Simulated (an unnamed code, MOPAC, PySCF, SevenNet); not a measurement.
**Zinc-blende AlAs, lattice constant a**

Reference value: 5.649 Å (measured, static lattice: zero-point anharmonic expansion removed; as tabulated in Mejia-Rodriguez and Trickey (2018), arXiv:1807.09216).

```csv
level (code),value (Å)
PM7 semi-empirical Hartree-Fock (MOPAC),5.643
SevenNet-0,5.728
LDA (unnamed code),5.629
PBE (unnamed code),5.728
PBE-D3(BJ) (unnamed code),?
HSE06-D3(BJ) (unnamed code),5.614
PBE0 (unnamed code),?
Hartree–Fock (unnamed code),5.745
CCSD (PySCF),?
```

Problem. Fill in the missing entries.

Solution. 
- PBE-D3(BJ) (unnamed code), value (Å): 5.665
- PBE0 (unnamed code), value (Å): 5.680
- CCSD (PySCF), value (Å): 5.636 ± 0.02

Errors against the reference: PM7 semi-empirical Hartree-Fock (MOPAC) -0.11 %, SevenNet-0 +1.40 %, LDA -0.35 %, PBE +1.40 %, PBE-D3(BJ) +0.28 %, HSE06-D3(BJ) -0.62 %, PBE0 +0.55 %, Hartree–Fock +1.70 %, CCSD -0.23 %.

Once the reference is moved by up to 0.10 % (a margin picked here for doubts on the reference and the settings) and values within 0.10 % count as equal, the nearest can be PM7 semi-empirical Hartree-Fock (MOPAC) (-0.11 %) or PBE-D3(BJ) (+0.28 %), and also CCSD (-0.23 %), whose bar of ± 0.02 Å takes in the reference. Among them Hartree–Fock (+1.70 %) misses by most. Within 2 %: PM7 semi-empirical Hartree-Fock (MOPAC), SevenNet-0, LDA, PBE, PBE-D3(BJ), HSE06-D3(BJ), PBE0, Hartree–Fock, CCSD.

A ± on a computed value is a rough bar: the spread of its extrapolation, a floor set from checks against published values, or a statistical error. PM7 semi-empirical Hartree-Fock (MOPAC): the method was fitted mainly to molecules. PM7 semi-empirical Hartree-Fock (MOPAC): the run uses a supercell at the zone centre in place of a k mesh. Cutoffs and k meshes differ between the levels. The unnamed code's density-functional and Hartree–Fock values are scalar-relativistic unless marked +SOC, with PAW data made under PBE.

Machine-learned potentials (SevenNet-0) are trained on DFT data: a solid inside that data is no test of them.

Differences are worked out from the printed values.
